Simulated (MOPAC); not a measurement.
Input file for MOPAC: PM3 on CH2F2 (SMILES FCF).

```
PM3 1SCF PRECISE CHARGE=0 THREADS=1
CH2F2

F      0.75635816 1     0.88914306 1     2.35940335 1
C      0.38930304 1    -0.19003344 1     3.14361875 1
F     -0.71327627 1     0.16048036 1     3.84364928 1
H      1.20943077 1    -0.38860490 1     3.83260488 1
H      0.15119168 1    -1.02064379 1     2.47995361 1
```

It printed:

```
*******************************************************************************
 **                                                                           **
 **                              MOPAC v23.2.5                                **
 **                                                                           **
 *******************************************************************************
 ** MOPAC's Digital Object Identifier: https://doi.org/10.5281/zenodo.6511958 **
 **                                                                           **
 ** Please cite the open-source release paper for use of this MOPAC version:  **
 ** J. E. Moussa and J. J. P. Stewart (2026)                                  **
 ** MOPAC: An open-source semiempirical molecular orbital program             **
 ** J. Open Source Softw., 11(119), 8025, https://doi.org/10.21105/joss.08025 **
 *******************************************************************************

                              PM3 CALCULATION RESULTS

 *******************************************************************************
 *  PM3        - The PM3 Hamiltonian to be used
 *
 *
 *
 *                 CHARGE ON SYSTEM = 0
 *
 *
 *
 *  PRECISE    - TIGHTER CRITERIA TO BE USED
 *  1SCF       - DO 1 SCF AND THEN STOP
 *  THREADS=1  - MULTI-THREADING NOT USED
 *  T=         - A TIME OF 172800.0 SECONDS REQUESTED
 *  DUMP=N     - RESTART FILE WRITTEN EVERY 7200.0 SECONDS REQUESTED
 *******************************************************************************
PM3 1SCF PRECISE CHARGE=0 THREADS=1
 CH2F2

   ATOM   CHEMICAL          X               Y               Z
  NUMBER   SYMBOL      (ANGSTROMS)     (ANGSTROMS)     (ANGSTROMS)

     1       F          0.75635816  *   0.88914306  *   2.35940335  *
     2       C          0.38930304  *  -0.19003344  *   3.14361875  *
     3       F         -0.71327627  *   0.16048036  *   3.84364928  *
     4       H          1.20943077  *  -0.38860490  *   3.83260488  *
     5       H          0.15119168  *  -1.02064379  *   2.47995361  *



          CARTESIAN COORDINATES

    NO.       ATOM           X           Y           Z

     1         F          0.7564      0.8891      2.3594
     2         C          0.3893     -0.1900      3.1436
     3         F         -0.7133      0.1605      3.8436
     4         H          1.2094     -0.3886      3.8326
     5         H          0.1512     -1.0206      2.4800

  H: (PM3): J. J. P. STEWART, J. COMP. CHEM. 10, 209 (1989).
  C: (PM3): J. J. P. STEWART, J. COMP. CHEM. 10, 209 (1989).
  F: (PM3): J. J. P. STEWART, J. COMP. CHEM. 10, 209 (1989).

           Empirical Formula: C H2 F2  =     5 atoms



      MOLECULAR POINT GROUP   :   C2v


      RHF CALCULATION, NO. OF DOUBLY OCCUPIED LEVELS = 10


 -------------------------------------------------------------------------------
 PM3 1SCF PRECISE CHARGE=0 THREADS=1
 CH2F2



     1SCF WAS SPECIFIED, SO BFGS WAS NOT USED
     SCF FIELD WAS ACHIEVED


                              PM3 CALCULATION
                                                       MOPAC v23.2.5 Linux




          FINAL HEAT OF FORMATION =       -102.34562 KCAL/MOL =    -428.21406 KJ/MOL


          COSMO AREA              =         72.32 SQUARE ANGSTROMS
          COSMO VOLUME            =         53.25 CUBIC ANGSTROMS

          IONIZATION POTENTIAL    =         12.977208 EV
          HOMO LUMO ENERGIES (EV) =        -12.977  1.879
          NO. OF FILLED LEVELS    =         10
          MOLECULAR WEIGHT        =         52.0236         POINT GROUP:  C2v

          MOLECULAR DIMENSIONS (Angstroms)

            Atom       Atom       Distance
            F     3    F     1     2.21218
            H     5    H     4     1.83003
            F     1    H     4     1.39587


          SCF CALCULATIONS        =          1





   ATOM   CHEMICAL          X               Y               Z
  NUMBER   SYMBOL      (ANGSTROMS)     (ANGSTROMS)     (ANGSTROMS)

     1       F          0.75635816  *   0.88914306  *   2.35940335  *
     2       C          0.38930304  *  -0.19003344  *   3.14361875  *
     3       F         -0.71327627  *   0.16048036  *   3.84364928  *
     4       H          1.20943077  *  -0.38860490  *   3.83260488  *
     5       H          0.15119168  *  -1.02064379  *   2.47995361  *

                             CARTESIAN COORDINATES

   1    F        0.756358160     0.889143060     2.359403350
   2    C        0.389303040    -0.190033440     3.143618750
   3    F       -0.713276270     0.160480360     3.843649280
   4    H        1.209430770    -0.388604900     3.832604880
   5    H        0.151191680    -1.020643790     2.479953610


           Empirical Formula: C H2 F2  =     5 atoms



      MOLECULAR POINT GROUP   :   C2v


                  EIGENVALUES
 -32.67247 -23.25609 -20.18704 -19.49587 -18.75089 -18.16458 -16.50336 -15.84091
 -15.07269 -12.97721   1.87950   2.99011   3.14070   3.38964


              NET ATOMIC CHARGES AND DIPOLE CONTRIBUTIONS

  ATOM NO.   TYPE          CHARGE      No. of ELECS.   s-Pop       p-Pop
    1          F          -0.160192        7.1602     1.79719     5.36300
    2          C           0.200088        3.7999     1.14137     2.65854
    3          F          -0.141938        7.1419     1.77653     5.36540
    4          H           0.050656        0.9493     0.94934
    5          H           0.051386        0.9486     0.94861
 DIPOLE           X         Y         Z       TOTAL
 POINT-CHG.     0.610    -1.323     0.130     1.462
 HYBRID         0.152    -0.263     0.003     0.304
 SUM            0.762    -1.586     0.133     1.765


          ATOMIC ORBITAL ELECTRON POPULATIONS

     Atom    s        px        py        pz
    1  F   1.79719   1.93708   1.63246   1.79346
    2  C   1.14137   0.87425   0.89142   0.89288
    3  F   1.77653   1.59955   1.94113   1.82473
    4  H   0.94934
    5  H   0.94861

 **********************
 *                    *
 * JOB ENDED NORMALLY *
 *                    *
 **********************




 == MOPAC DONE ==
```

The run finished.

Cost: roughly 0.020 core-seconds.
